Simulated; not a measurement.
With the unnamed program at the LDA level (PAW), TiPbO$_{3}$ in the cubic perovskite structure (Pm-3m) relaxes to a = 3.885 Å. Ti has 6 nearest neighbours from 1.94 Å (octahedral); Pb has 12 nearest neighbours from 2.75 Å (cuboctahedral). Its formation energy from the elements is -2.43 eV/atom, with no fitted shifts.

It is gapped at this level: 1.52 eV (smallest direct gap 1.52 eV). The valence maximum lies at X and the conduction minimum at Γ. The hole mass is 0.21, 0.73, 0.73 mₑ (principal values).

An equation-of-state fit gives a bulk modulus of 206 GPa. The relaxed-ion elastic constants in GPa are C11 = 348, C12 = 135, C44 = 105. The elastic constants imply a Debye temperature near 512 K. Perturbation theory gives ε∞ = 8.58. Born charges are Ti +7.22, Pb +3.91, O -3.71 e. The phonon dispersion is unstable, down to 145i cm⁻¹. Without the LO–TO term the highest mode at Γ lies at 62.6 meV.

Measured, for comparison: a (Å) 3.930 [0 K or low temperature; 0 K; as given in D. I. Bilc, R. Orlando, R. Shaltaf et al., Physical Review B (2008), arXiv:0805.0753] against 3.885. The calculation is for a static lattice.

This is a known high-temperature phase of the composition, computed here at zero pressure and temperature. Symmetry was held in the LDA relaxation. No spin polarisation was allowed. The references are the lowest solids computed at this level, not always the standard phases (solids in place of the gases). Spin–orbit coupling is left out wherever it is not named.

Potentials: the earlier of the program's two PAW sets. The files were generated under PBE; for other functionals the program regenerates the frozen cores, and for LDA and PBEsol the local potential too.
